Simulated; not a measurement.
An input:

Input:
```yaml
crystal:
  lattice:
    - [0.0, 3.2780319273, 3.2780319273]
    - [3.2780319273, 0.0, 3.2780319273]
    - [3.2780319273, 3.2780319273, 0.0]
  atoms:
    - { symbol: Sb, position: [0.75, 0.75, 0.75] }
    - { symbol: In, position: [0.0, 0.0, 0.0] }
kpoints:
  mp_grid: { grid: [11, 11, 11] }
  band_path:
    path:
      - [[0.0, 0.0, 0.0], [0.5, 0.0, 0.5], [0.625, 0.25, 0.625]]  # Γ-X-U
      - [[0.375, 0.375, 0.75], [0.0, 0.0, 0.0], [0.5, 0.5, 0.5], [0.5, 0.25, 0.75], [0.5, 0.0, 0.5]]  # K-Γ-L-W-X
    npoints: 18
hamiltonian:
  xc: r2scan
  pseudopotentials: { kind: paw }
scf:
  n_extra_bands: 8
  convergence: { dr2_threshold: 0.0000000001 }
  occupations: { method: gaussian, width: 0.05 }
checkpoint: { write: metal.run }
output:
  forces: true
  stress: true
  eigenvalues: true
  cutoff_correction: 700 eV
  dos:
    e_range: [-15.0, 12.0]
    de: 0.05
    nscf_kmesh: { grid: [16, 16, 16] }
    projected: { site_lists: { cell: [In, Sb] } }
```

How many symmetry operations and irreducible k-points will the run report?

24 operations, 56 of 1331 k-points.

With a cutoff of 500 eV, how many plane waves at Γ?

1807.

It took roughly 70 core-seconds on shared server cores.

Space group F-43m (zinc blende). Symmetry was held in the r²SCAN relaxation. The measured gap is 0.26 eV (E0, Γ; static lattice; as given in arXiv:2302.06325), which this level misses. Spin–orbit coupling is left out wherever it is not named.

Potentials: the later of the program's two PAW sets.

The program is a plane-wave DFT code.
